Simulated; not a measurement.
# Si2NH6 radical: one molecule under many settings

How do the results and run time of Si2NH6 radical respond when the settings are drawn wide?

Program: an electronic-structure code, Gaussian basis. Level of theory: the settings change from run to run. These are calculated values, not measurements.

**1. The relaxed structure**

An earlier PBE0-D4 in a triple-zeta def2 set relaxation fixed the geometry.

SMILES `[SiH2]N[SiH3]`, 9 atoms, charge 0, spin multiplicity 2.

Atoms are counted from 1 here; the program's logs count them from 0.

Bond lengths: Si1–N2 1.730 Å, Si1–H4 1.491 Å, Si1–H5 1.494 Å, N2–Si3 1.731 Å, N2–H6 1.011 Å, Si3–H7 1.488 Å, Si3–H8 1.483 Å, Si3–H9 1.488 Å. Angles: N2–Si1–H4 107.7°, N2–Si1–H5 108.7°, H4–Si1–H5 110.7°, Si1–N2–Si3 128.1°, Si1–N2–H6 115.1°, Si3–N2–H6 116.2°, N2–Si3–H7 111.1°, N2–Si3–H8 106.9°, N2–Si3–H9 112.0°, H7–Si3–H8 109.8°, H7–Si3–H9 107.5°, H8–Si3–H9 109.5°.

**2. wB97X/aug-cc-pVDZ**

Set apart from the defaults: multiplicity 4, a point charge of 1.00 e beside it.

in.yaml reads:

```yaml
crystal:
  periodic: [false, false, false]
  atoms:
    - {symbol: Si, position_ang: [-1.200856, 0.925305, -0.948367]}
    - {symbol: N, position_ang: [0.196886, 0.625803, 0.025193]}
    - {symbol: Si, position_ang: [0.611744, -0.820464, 0.880208]}
    - {symbol: H, position_ang: [-1.616525, -0.372047, -1.554540]}
    - {symbol: H, position_ang: [-0.842900, 1.913407, -2.010927]}
    - {symbol: H, position_ang: [0.764121, 1.439256, 0.222199]}
    - {symbol: H, position_ang: [1.982631, -1.276549, 0.525392]}
    - {symbol: H, position_ang: [-0.378231, -1.853403, 0.488479]}
    - {symbol: H, position_ang: [0.571629, -0.627709, 2.355364]}
basis:
  gaussian: {orbitals: aug-cc-pVDZ, point_charges: [{charge: 1.00, position_ang: [5.773, -0.773, -0.287]}]}
magnetization: {spin_polarized: true, initial_magnetization: 3}
hamiltonian: {xc: {name: wB97X}}
```

Run with:

```console
$ dft run in.yaml --threads 2 --pin off --events-out ev --progress --plain --max-ram 32768MiB --backend cpu
```

Standard output:

```text
Functional definition: wB97X
  name "wB97X"
  cite "Chai & Head-Gordon, J. Chem. Phys. 128, 084106 (2008) doi:10.1063/1.2834918"
  cite "Becke, J. Chem. Phys. 107, 8554 (1997) doi:10.1063/1.475007"
  parameter omega = 0.3/bohr
  parameter cx = 0.157706
  parameter cx1 = 0.726479
  parameter cx2 = 1.04760
  parameter cx3 = -5.70635
  parameter cx4 = 13.2794
  parameter css1 = -4.33879
  parameter css2 = 18.2308
  parameter css3 = -31.7430
  parameter css4 = 17.2901
  parameter cos1 = 2.37031
  parameter cos2 = -11.3995
  parameter cos3 = 6.58405
  parameter cos4 = -3.78132
  # The coefficients of nought are those of the uniform gas.
  exchange = spin_sum(e_x_unif_sr(omega)*poly(b97_u_x, 1 - cx, cx1, cx2, cx3, cx4)) + cx*exact_x_sr(omega)
      + exact_x_lr(omega)
  correlation = spin_sum(e_c_pw_same_spin*poly(b97_u_same, 1, css1, css2, css3, css4))
      + integral(e_c_pw_opposite_spin*poly(b97_u_opposite, 1, cos1, cos2, cos3, cos4))
1290 factors; their error is unknown
562 factors; integrals over basis functions are off by at most 8.3e-6 eV
mean field evaluation 1: about -17326.2373 eV, gradient 4.0e1 eV
mean field evaluation 2: about -17319.2969 eV, gradient 5.6e1 eV
mean field evaluation 4: about -17335.0070 eV, gradient 3.6e0 eV
mean field evaluation 8: about -17336.1819 eV, gradient 8.0e-1 eV
mean field evaluation 16: about -17336.2920 eV, gradient 1.2e-2 eV
mean field -17336.29204475 eV, -637.0969816839 hartree, gradient 5.2e-5 eV, S^2 3.761170; 2 other end points of the search recorded, 0 dependent functions left out
reference -17336.29205490 eV, -637.0969820569 hartree; 22, 19 occupied and 109, 112 virtual orbitals, 1290 factors
Total energy: -17336.29205490 eV, -637.0969820569 hartree
```

It took 39 s on 2 threads, shared host; peak memory 0.69 GiB.

⟨S²⟩ 3.761.

**3. BCCD(T)/def2-SVPD**

Options: charge +1, multiplicity 1, unrestricted orbitals, coordinates scaled by 0.96, finite nuclei, 1 DIIS vectors.

in.yaml reads:

```yaml
crystal:
  periodic: [false, false, false]
  atoms:
    - {symbol: Si, position_ang: [-1.152822, 0.888293, -0.910432]}
    - {symbol: N, position_ang: [0.189011, 0.600771, 0.024186]}
    - {symbol: Si, position_ang: [0.587274, -0.787645, 0.845000]}
    - {symbol: H, position_ang: [-1.551864, -0.357165, -1.492359]}
    - {symbol: H, position_ang: [-0.809184, 1.836870, -1.930490]}
    - {symbol: H, position_ang: [0.733556, 1.381686, 0.213311]}
    - {symbol: H, position_ang: [1.903325, -1.225487, 0.504376]}
    - {symbol: H, position_ang: [-0.363102, -1.779267, 0.468940]}
    - {symbol: H, position_ang: [0.548763, -0.602601, 2.261149]}
basis:
  gaussian: {orbitals: def2-SVPD, nuclear_model: gaussian}
total_charge: 1
magnetization: {spin_polarized: true, initial_magnetization: 0}
hamiltonian: {xc: {name: HF}}
correlation: {method: bccd_t, diis_vectors: 1}
```

The command is unchanged.

Standard output:

```text
Functional definition: HF
  name "HF"
  cite "Fock, Z. Phys. 61, 126 (1930) doi:10.1007/BF01340294"
  parent pbe
  exchange = exact_x
  correlation = 0
1128 factors; integrals over basis functions are off by at most 1.0e-3 eV
mean field evaluation 1: about -17282.0964 eV, gradient 3.4e1 eV
mean field evaluation 2: about -17282.0963 eV, gradient 3.4e1 eV
mean field evaluation 4: about -17287.4965 eV, gradient 2.4e0 eV
mean field evaluation 8: about -17287.5474 eV, gradient 2.2e-4 eV
mean field evaluation 16: about -17287.5469 eV, gradient 1.0e-1 eV
mean field evaluation 32: about -17284.4111 eV, gradient 1.4e1 eV
mean field evaluation 64: about -17283.8019 eV, gradient 9.7e-3 eV
mean field -17287.54740233 eV, -635.3056491151 hartree, gradient 8.2e-7 eV, S^2 0.000000; 2 other end points of the search recorded, 0 dependent functions left out
11 core orbitals not correlated: weight in the atoms' cores, before any rotation towards them, 1.000 or more for the frozen orbitals, at most 0.000 for the correlated occupied ones
reference -17287.54740233 eV, -635.3056491151 hartree; 9, 9 occupied and 96, 96 virtual orbitals, 1128 factors
second order -10.13331303 eV of doubles, -0.00000000 eV of singles
cycle   1  -10.93726578 eV  change   -8.0e-1 eV  update   9.7e-2
cycle   2  -11.28885248 eV  change   -3.5e-1 eV  update   3.3e-2
cycle   3  -11.32316768 eV  change   -3.4e-2 eV  update   2.5e-2
cycle   4  -11.37258660 eV  change   -4.9e-2 eV  update   1.2e-2
cycle   5  -11.38387085 eV  change   -1.1e-2 eV  update   8.9e-3
cycle   6  -11.38808485 eV  change   -4.2e-3 eV  update   4.1e-3
cycle   7  -11.38797190 eV  change    1.1e-4 eV  update   3.8e-3
cycle   8  -11.38908901 eV  change   -1.1e-3 eV  update   2.4e-3
cycle   9  -11.38887835 eV  change    2.1e-4 eV  update   1.7e-3
cycle  10  -11.38913274 eV  change   -2.5e-4 eV  update   7.4e-4
cycle  11  -11.38905326 eV  change    7.9e-5 eV  update   4.6e-4
cycle  12  -11.38899427 eV  change    5.9e-5 eV  update   2.2e-4
cycle  13  -11.38894328 eV  change    5.1e-5 eV  update   8.8e-5
cycle  14  -11.38894925 eV  change   -6.0e-6 eV  update   3.6e-5
cycle  15  -11.38894555 eV  change    3.7e-6 eV  update   1.6e-5
perturbative correction -0.38465484 eV, -0.0141358047 hartree
Total energy: -17299.32100272 eV, -635.7383209489 hartree
```

Wall time 49 s (2 threads, shared host); peak memory 1.4 GiB.

⟨S²⟩ 0.000.

**4. wB97M-V/aug-pcseg-2**

This run has coordinates scaled by 0.96, finite nuclei.

Edit in.yaml of step 3 so:

```diff
@@ -13,6 +13,5 @@
 basis:
-  gaussian: {orbitals: def2-SVPD, nuclear_model: gaussian}
-total_charge: 1
-magnetization: {spin_polarized: true, initial_magnetization: 0}
-hamiltonian: {xc: {name: HF}}
-correlation: {method: bccd_t, diis_vectors: 1}
+  gaussian: {orbitals: aug-pcseg-2, nuclear_model: gaussian}
+magnetization: {spin_polarized: true, initial_magnetization: 1}
+hamiltonian: {xc: {name: wB97M-V}}
+output: {forces: true}
```

Same command.

Standard output:

```text
Functional definition: wB97M-V
  name "wB97M-V"
  cite "Mardirossian & Head-Gordon, J. Chem. Phys. 144, 214110 (2016) doi:10.1063/1.4952647"
  cite "Becke, J. Chem. Phys. 107, 8554 (1997) doi:10.1063/1.475007"
  cite "Vydrov & Van Voorhis, J. Chem. Phys. 133, 244103 (2010) doi:10.1063/1.3521275"
  # Of w^i u^j: cxij and so on, Table III.
  parameter omega = 0.3/bohr
  parameter cx = 0.15
  parameter cx01 = 1.007
  parameter cx10 = 0.259
  parameter css00 = 0.443
  parameter css04 = -1.437
  parameter css10 = -4.535
  parameter css20 = -3.390
  parameter css43 = 4.278
  parameter cos00 = 1.000
  parameter cos10 = 1.358
  parameter cos20 = 2.924
  parameter cos21 = -8.812
  parameter cos60 = -1.390
  parameter cos61 = 9.142
  parameter b = 6.0
  parameter c = 0.01
  gx(w, u) = 1 - cx + cx01*u + cx10*w
  gss(w, u) = css00 + css04*u^4 + css10*w + css20*w^2 + css43*w^4*u^3
  gos(w, u) = cos00 + cos10*w + (cos20 + cos21*u)*w^2 + (cos60 + cos61*u)*w^6
  exchange = spin_sum(e_x_unif_sr(omega)*gx(b97_w, b97_u_x)) + cx*exact_x_sr(omega) + exact_x_lr(omega)
  correlation = spin_sum(e_c_pw_mod_same_spin*gss(b97_w, b97_u_same))
      + integral(e_c_pw_mod_opposite_spin*gos(b97_w_opposite, b97_u_opposite)) + vv10(b, c)
1234 factors; their error is unknown
552 factors; integrals over basis functions are off by at most 3.1e-5 eV
mean field evaluation 1: about -17335.8304 eV, gradient 3.9e1 eV
mean field evaluation 2: about -17334.7914 eV, gradient 4.0e1 eV
mean field evaluation 4: about -17341.3635 eV, gradient 4.6e-1 eV
mean field evaluation 8: about -17341.4091 eV, gradient 1.3e-1 eV
mean field evaluation 16: about -17341.4093 eV, gradient 9.3e-5 eV
mean field -17341.40930663 eV, -637.2850375893 hartree, gradient 3.9e-5 eV, S^2 0.751471; 0 other end points of the search recorded, 0 dependent functions left out
the calculation of the forces begins
reference -17341.40940091 eV, -637.2850410539 hartree; 21, 20 occupied and 263, 264 virtual orbitals, 1234 factors
Total energy: -17341.40940091 eV, -637.2850410539 hartree
Atom 0 at    -1.152822     0.888293    -0.910432 Å, force    -1.730285     0.601964    -0.281573 eV/Å
Atom 1 at     0.189011     0.600771     0.024186 Å, force     0.108325     0.018706    -0.155028 eV/Å
Atom 2 at     0.587274    -0.787645     0.845000 Å, force     0.387760    -1.044371     0.641776 eV/Å
Atom 3 at    -1.551864    -0.357165    -1.492359 Å, force    -0.345261    -0.887669    -0.420393 eV/Å
Atom 4 at    -0.809184     1.836870    -1.930490 Å, force     0.182369     0.704552    -0.723829 eV/Å
Atom 5 at     0.733556     1.381686     0.213311 Å, force     1.157393     1.636707     0.368962 eV/Å
Atom 6 at     1.903325    -1.225487     0.504376 Å, force     0.993696    -0.359365    -0.238185 eV/Å
Atom 7 at    -0.363102    -1.779267     0.468940 Å, force    -0.726786    -0.789095    -0.266864 eV/Å
Atom 8 at     0.548763    -0.602601     2.261149 Å, force    -0.027210     0.118571     1.075134 eV/Å
Dipole moment:     0.193492     0.127961     0.080202 e Å
```

It took 58 s on 2 threads, shared host; peak memory 1.4 GiB.

Largest force 2.038 eV/Å, dipole 1.18 D, ⟨S²⟩ 0.751.

**5. HSE06/6-31++G****

Options: high accuracy.

in.yaml reads:

```yaml
crystal:
  periodic: [false, false, false]
  atoms:
    - {symbol: Si, position_ang: [-1.200856, 0.925305, -0.948367]}
    - {symbol: N, position_ang: [0.196886, 0.625803, 0.025193]}
    - {symbol: Si, position_ang: [0.611744, -0.820464, 0.880208]}
    - {symbol: H, position_ang: [-1.616525, -0.372047, -1.554540]}
    - {symbol: H, position_ang: [-0.842900, 1.913407, -2.010927]}
    - {symbol: H, position_ang: [0.764121, 1.439256, 0.222199]}
    - {symbol: H, position_ang: [1.982631, -1.276549, 0.525392]}
    - {symbol: H, position_ang: [-0.378231, -1.853403, 0.488479]}
    - {symbol: H, position_ang: [0.571629, -0.627709, 2.355364]}
basis:
  gaussian: {orbitals: "6-31++G**"}
magnetization: {spin_polarized: true, initial_magnetization: 1}
hamiltonian: {xc: {name: HSE06}}
accuracy: high
output: {forces: true}
```

Same command.

Standard output:

```text
Functional definition: HSE06
  name "HSE06"
  cite "Heyd, Scuseria & Ernzerhof, J. Chem. Phys. 118, 8207 (2003) doi:10.1063/1.1564060"
  cite "Krukau, Vydrov, Izmaylov & Scuseria, J. Chem. Phys. 125, 224106 (2006) doi:10.1063/1.2404663"
  cite "Heyd & Scuseria, J. Chem. Phys. 120, 7274 (2004) doi:10.1063/1.1668634"
  cite "Ernzerhof & Perdew, J. Chem. Phys. 109, 3313 (1998) doi:10.1063/1.476928"
  cite "Perdew, Burke & Ernzerhof, Phys. Rev. Lett. 77, 3865 (1996) doi:10.1103/PhysRevLett.77.3865"
  parent pbe
  parameter a = 0.25
  parameter omega = 0.11/bohr
  # The whole range is PBE's own exchange, as in plane waves. The composition of these papers is wPBEh.
  exchange = pbe_x - a*pbe_x_sr(omega) + a*exact_x_sr(omega)
  correlation = pbe_c
2142 factors; integrals over basis functions are off by at most 3.8e-9 eV
133 factors; integrals over basis functions are off by at most 1.7e-9 eV
mean field evaluation 1: about -17325.0158 eV, gradient 4.3e1 eV
mean field evaluation 2: about -17300.0130 eV, gradient 7.7e1 eV
mean field evaluation 4: about -17332.6670 eV, gradient 1.9e0 eV
mean field evaluation 8: about -17332.8100 eV, gradient 1.1e-1 eV
mean field evaluation 16: about -17332.8101 eV, gradient 7.8e-5 eV
mean field -17332.81011076 eV, -636.9690229699 hartree, gradient 3.7e-8 eV, S^2 0.751931; 0 other end points of the search recorded, 0 dependent functions left out
the calculation of the forces begins
reference -17332.81011738 eV, -636.9690232131 hartree; 21, 20 occupied and 80, 81 virtual orbitals, 2142 factors
Total energy: -17332.81011738 eV, -636.9690232131 hartree
Atom 0 at    -1.200856     0.925305    -0.948367 Å, force    -0.322049     0.092299    -0.186722 eV/Å
Atom 1 at     0.196886     0.625803     0.025193 Å, force     0.116371     0.144488    -0.005861 eV/Å
Atom 2 at     0.611744    -0.820464     0.880208 Å, force     0.107614    -0.303402     0.188804 eV/Å
Atom 3 at    -1.616525    -0.372047    -1.554540 Å, force    -0.007885    -0.035414    -0.021188 eV/Å
Atom 4 at    -0.842900     1.913407    -2.010927 Å, force     0.005760     0.025917    -0.025986 eV/Å
Atom 5 at     0.764121     1.439256     0.222199 Å, force     0.092260     0.116757     0.024657 eV/Å
Atom 6 at     1.982631    -1.276549     0.525392 Å, force     0.039420    -0.017390    -0.012465 eV/Å
Atom 7 at    -0.378231    -1.853403     0.488479 Å, force    -0.025812    -0.026856    -0.008384 eV/Å
Atom 8 at     0.571629    -0.627709     2.355364 Å, force    -0.005680     0.003601     0.047146 eV/Å
Dipole moment:     0.154831     0.105486     0.089604 e Å
```

Run time: 23 s. Hardware: 2 threads, shared host; peak memory 0.58 GiB.

Largest force 0.384 eV/Å, dipole 1.00 D, ⟨S²⟩ 0.752.

(Continued in part 2 of 2.)
